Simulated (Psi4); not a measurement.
# NClO (nitrosyl chloride) at wB97X/cc-pVTZ

What is the energy change on altering one bond length of NClO (nitrosyl chloride) at wB97X/cc-pVTZ? 

Program for the calculation: Psi4 1.11.

3 further runs of the same task are left out: 1 that didn't finish, 2 set aside as unsound or not needed.

**The experiment to reproduce.**

From NIST CCCBDB, for the gas: dipole moment 1.9 D.

The results are compared with them further down.

**1. The system as given**

The species is NClO (3 atoms), meant as a singlet with charge 0. SMILES: `O=NCl`. The shape is that of a PBE0-D4/def2-TZVP optimisation.

Bond lengths: O1–N2 1.127 Å, N2–Cl3 1.944 Å. Angles: O1–N2–Cl3 113.9°.

**2. Energy and gradient at wB97X/cc-pVTZ**

Contents of calc.in:

```
memory 1.6 GB

molecule {
  O      1.000080    -0.338330     0.513880
  N      0.052050    -0.599550    -0.035840
  Cl    -1.052130     0.937900    -0.478040
  symmetry c1
  no_reorient
  no_com
}

set globals {
  basis                cc-pVTZ
  reference            rks
  puream               true
  e_convergence        1e-09
  d_convergence        1e-08
  scf_type             pk
  dft_radial_points    99
  dft_spherical_points 590
}

E, wfn = gradient("wb97x", return_wfn=True)
oeprop(wfn, "WIBERG_LOWDIN_INDICES", "QUADRUPOLE", "DIPOLE")
```

Command:

```sh
$ psi4 -i calc.in -o calc.out -n 1
```

calc.out:

```text
[...]
  Running in c1 symmetry.
[...]
  Nuclear repulsion =   86.249462462367376
[...]
  Multiplicity = 1
[...]
  Nalpha       = 16
  Nbeta        = 16
[...]
    Number of basis functions: 94
[...]
   @RKS iter   1:  -590.05694870282844   -4.65808e-01   4.01674e-03 ADIIS/DIIS
[...]
   @RKS iter  12:  -590.11614948874137   -1.40972e-11   9.99705e-09 DIIS
[...]
    Orbital Energies [Eh]
    ---------------------
    Doubly Occupied:
       1A   -101.518221     2A    -19.374994     3A    -14.635694
       4A     -9.543527     5A     -7.304786     6A     -7.297458
       7A     -7.296044     8A     -1.445370     9A     -0.961617
      10A     -0.826925    11A     -0.688757    12A     -0.685158
      13A     -0.661453    14A     -0.424906    15A     -0.420524
      16A     -0.397448
[...]
  @RKS Final Energy:  -590.11614948874137
   => Energetics <=
    Nuclear Repulsion Energy =             86.2494624623673758
    One-Electron Energy =                -983.6638809361563744
    Two-Electron Energy =                 339.8793149426704190
    DFT Exchange-Correlation Energy =     -32.5810459576227203
    Empirical Dispersion Energy =           0.0000000000000000
    VV10 Nonlocal Energy =                  0.0000000000000000
    Total Energy =                       -590.1161494887413710
[...]
  -Total Gradient:
     Atom            X                  Y                   Z
    ------   -----------------  -----------------  -----------------
       1        0.001315141360    -0.002304279014     0.000475807333
       2        0.000333216787     0.002288216906     0.000429428613
       3       -0.001666574483     0.000035102301    -0.000913211316
[...]
 Multipole Moments:
 ------------------------------------------------------------------------------------
     Multipole            Electronic (a.u.)      Nuclear  (a.u.)        Total (a.u.)
 ------------------------------------------------------------------------------------
 L = 1.  Multiply by 2.5417464519 to convert [e a0] to [Debye]
 Dipole X            :         18.5291562          -17.9924982            0.5366580
 Dipole Y            :        -17.5771761           17.0846549           -0.4925212
 Dipole Z            :          8.3048675           -8.0625543            0.2423132
 Magnitude           :                                                    0.7676553
 L = 2.  Multiply by 1.3450342976 to convert [e a0^2] to [Debye ang]
 Quadrupole XX       :       -113.5716516           95.8433183          -17.7283333
 Quadrupole XY       :         70.4961260          -70.3527588            0.1433673
[...]
```

Wall time 51 s (1 thread of Intel Xeon Platinum 8259CL at 2.50GHz (Skylake/Cascade Lake), shared host); peak memory 1 GiB.

**3. The distorted shape, same level**

Contents of clno.dat:

```
memory 1.6 GB

molecule m {
  0 1
  O
  N 1 1.126583
  Cl 2 4.2764 1 113.93011
  symmetry c1
  no_reorient
  no_com
}

set basis cc-pVTZ
set puream true
set e_convergence 1e-09
set d_convergence 1e-08
set scf_type pk
set dft_radial_points 99
set dft_spherical_points 590

energy_value, wavefunction = gradient("wb97x", return_wfn=True)
```

Command:

```sh
$ psi4 -n 1 clno.dat clno.out
```

clno.out:

```text
[...]
  Running in c1 symmetry.
[...]
  Nuclear repulsion =   55.886654788440893
[...]
  Multiplicity = 1
[...]
  Nalpha       = 16
  Nbeta        = 16
[...]
    Number of basis functions: 94
[...]
   @RKS iter   1:  -589.82257595576357   -5.61741e-01   5.02869e-03 ADIIS/DIIS
[...]
   @RKS iter  24:  -589.99488814206040   -2.50111e-12   3.42861e-09 DIIS
[...]
    Orbital Energies [Eh]
    ---------------------
    Doubly Occupied:
       1A   -101.425552     2A    -19.524400     3A    -14.733083
       4A     -9.450691     5A     -7.211931     6A     -7.204032
       7A     -7.204031     8A     -1.556821     9A     -0.947774
      10A     -0.816733    11A     -0.787937    12A     -0.786505
      13A     -0.748282    14A     -0.333279    15A     -0.333277
      16A     -0.308234
[...]
  @RKS Final Energy:  -589.99488814206040
   => Energetics <=
    Nuclear Repulsion Energy =             55.8866547884408931
    One-Electron Energy =                -922.9864861231642408
    Two-Electron Energy =                 309.5736706387020263
    DFT Exchange-Correlation Energy =     -32.4687274460390398
    Empirical Dispersion Energy =           0.0000000000000000
    VV10 Nonlocal Energy =                  0.0000000000000000
    Total Energy =                       -589.9948881420604039
[...]
 Multipole Moments:
 ------------------------------------------------------------------------------------
     Multipole            Electronic (a.u.)      Nuclear  (a.u.)        Total (a.u.)
 ------------------------------------------------------------------------------------
 L = 1.  Multiply by 2.5417464519 to convert [e a0] to [Debye]
 Dipole X            :         -2.0026959           -1.6562302           -3.6589262
 Dipole Y            :          1.1141076            0.9937779            2.1078856
 Dipole Z            :          0.0000000            0.0000000            0.0000000
 Magnitude           :                                                    4.2226677
[...]
  -Total Gradient:
     Atom            X                  Y                   Z
    ------   -----------------  -----------------  -----------------
       1       -0.002607360241     0.085651828633    -0.000000000000
       2       -0.010418880584    -0.079124895157     0.000000000000
       3        0.013033987193    -0.006535822686     0.000000000000
[...]
```

It took 39 s on 1 thread of Intel Xeon Platinum 8259CL at 2.50GHz (Skylake/Cascade Lake), shared host; peak memory 0.94 GiB.

**4. Results**

At wB97X/cc-pVTZ:

| quantity | value |
| --- | --- |
| first shape: total energy | -590.11615 Eh |
| first shape: dipole moment | 1.95 D |
| first shape: HOMO energy | -10.82 eV |
| first shape: LUMO energy | -1.15 eV |
| first shape: HOMO–LUMO gap | 9.67 eV |
| first shape: largest force on an atom | 0.139 eV/Å |
| distorted shape: total energy | -589.99489 Eh |
| distorted shape: dipole moment | 10.73 D |
| distorted shape: HOMO energy | -8.39 eV |
| distorted shape: LUMO energy | -4.80 eV |
| distorted shape: HOMO–LUMO gap | 3.59 eV |
| distorted shape: largest force on an atom | 4.406 eV/Å |
| energy change with the N2–Cl3 bond stretched from 1.944 to 4.276 Å | 3.300 eV |

**Reading.** One bond (distorted shape) is far stretched, which a spin-restricted single reference describes badly; a broken-symmetry solution may lie lower. With the N2–Cl3 bond stretched from 1.944 to 4.276 Å the energy rises by 3.30 eV (318 kJ/mol). The first shape isn't relaxed at this level, so the change isn't measured from a minimum. A restricted reference can't describe the breaking bond well at this length. The measured dipole moment is 1.90 D (NIST CCCBDB); the computed value is 0.05 D (2.7 %) too high.
